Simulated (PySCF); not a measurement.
# CHFO (formyl fluoride): SVWN5/def2-TZVPP

What is the vertical singlet–triplet gap of CHFO (formyl fluoride) at SVWN5/def2-TZVPP? Input form: a Python script.

Program for the calculation: PySCF 2.14.0.

1 further run of the same task is left out (set aside as unsound or not needed).

**The experiment to reproduce.**

NIST CCCBDB quotes, for the gas: dipole moment 2.02 D.

How close the calculation comes is told below.

## Step 1: The system as given

The species is CHFO (4 atoms), meant as a singlet with charge 0. As SMILES, `O=CF`. The coordinates come from a PBE0-D4/def2-TZVP relaxation.

Bond lengths: O1–C2 1.174 Å, C2–F3 1.336 Å, C2–H4 1.097 Å. Angles: O1–C2–F3 122.9°, O1–C2–H4 127.8°, F3–C2–H4 109.3°.

## Step 2: A single-point energy at SVWN5/def2-TZVPP

Input file input.py:

```python
from pyscf import gto, dft

molecule = gto.Mole()
molecule.atom = '''
O     -1.680609     0.380175     1.564202
C     -0.087683     0.127594     0.040856
F      1.105868    -2.063222    -0.343590
H      0.662425     1.555471    -1.261487
'''
molecule.basis = 'def2-tzvpp'
molecule.spin = 0
molecule.max_memory = 1860
molecule.charge = 0
molecule.unit = 'bohr'
molecule.verbose = 3
molecule.build()

ks = dft.RKS(molecule)
ks.xc = 'svwn'
ks.conv_tol = 1e-10
ks.grids.level = 5
ks.kernel()
if not ks.converged:
    ks = ks.newton().run(ks.mo_coeff, ks.mo_occ)

e_final = ks.e_tot
print('E = %.10f Eh' % e_final)
```

The run is started by

```bash
OMP_NUM_THREADS=1 python input.py
```

Log:

```text
converged SCF energy = -212.352393897253
E = -212.3523938973 Eh
```

Wall time 8.4 s (1 thread of Arm Neoverse V1, shared host); peak memory 0.37 GiB.

## Step 3: The triplet at the same level

Input file job.py:

```python
from pyscf import gto, dft

mol = gto.M(
    atom='''
O     -0.889340     0.201180     0.827740
C     -0.046400     0.067520     0.021620
F      0.585200    -1.091810    -0.181820
H      0.350540     0.823120    -0.667550
''',
    charge=0,
    max_memory=1860,
    basis='def2-tzvpp',
    verbose=3,
    spin=2,
)

mf = dft.UKS(mol)
mf.xc = 'svwn'
mf.conv_tol = 1e-10
mf.grids.level = 5
mf.kernel()
if not mf.converged:
    mf = mf.newton().run(mf.mo_coeff, mf.mo_occ)

e_tot = mf.e_tot
print('E(%s) = %.9f' % ('SVWN5', e_tot))
```

The run is started by

```bash
OMP_NUM_THREADS=1 python job.py
```

Log:

```text
WARN: HOMO -0.100133232223996 >= LUMO -0.371515158768485

WARN: HOMO -0.0511390950078336 >= LUMO -0.200683083855001

WARN: HOMO -0.0882247616522598 >= LUMO -0.305796877843648

WARN: HOMO -0.0969160357552816 >= LUMO -0.303265186199766

WARN: HOMO -0.0989589910064623 >= LUMO -0.306440945340519

WARN: HOMO -0.0949576765503508 >= LUMO -0.303392994610441

WARN: HOMO -0.0958501514949148 >= LUMO -0.304116559529987

WARN: HOMO -0.0958104952420662 >= LUMO -0.304069068915062

WARN: HOMO -0.0958237904913588 >= LUMO -0.304074953375572

WARN: HOMO -0.0958232816693254 >= LUMO -0.304076071734876

WARN: HOMO -0.0958229005671782 >= LUMO -0.304075851847458

WARN: HOMO -0.0958233083883613 >= LUMO -0.304076880196316

converged SCF energy = -212.145835969762  <S^2> = 2.002276  2S+1 = 3.001517
E(SVWN5) = -212.145835970
```

It took 16 s on 1 thread of Arm Neoverse V1, shared host; peak memory 0.37 GiB.

## Step 4: Results

Level: SVWN5/def2-TZVPP.

| quantity | value |
| --- | --- |
| singlet: total energy | -212.35239 Eh |
| singlet: dipole moment | 2.00 D |
| singlet: HOMO energy | -7.99 eV |
| singlet: LUMO energy | -2.40 eV |
| singlet: HOMO–LUMO gap | 5.59 eV |
| triplet: total energy | -212.14584 Eh |
| triplet: dipole moment | 1.26 D |
| triplet: HOMO energy (highest over α and β) | -2.61 eV |
| triplet: ⟨S²⟩ | 2.002 |
| vertical energy of the triplet above the singlet | 5.621 eV |

**Reading.** At this shape the triplet lies 5.62 eV (130 kcal/mol) above the singlet. At SVWN5/def2-TZVPP: Experiment gives 2.02 D for the dipole moment (NIST CCCBDB), so the computed value is 0.02 D (1.0 %) too low. Mulliken charges (triplet) run from -0.11 on F3 to +0.18 on H4.
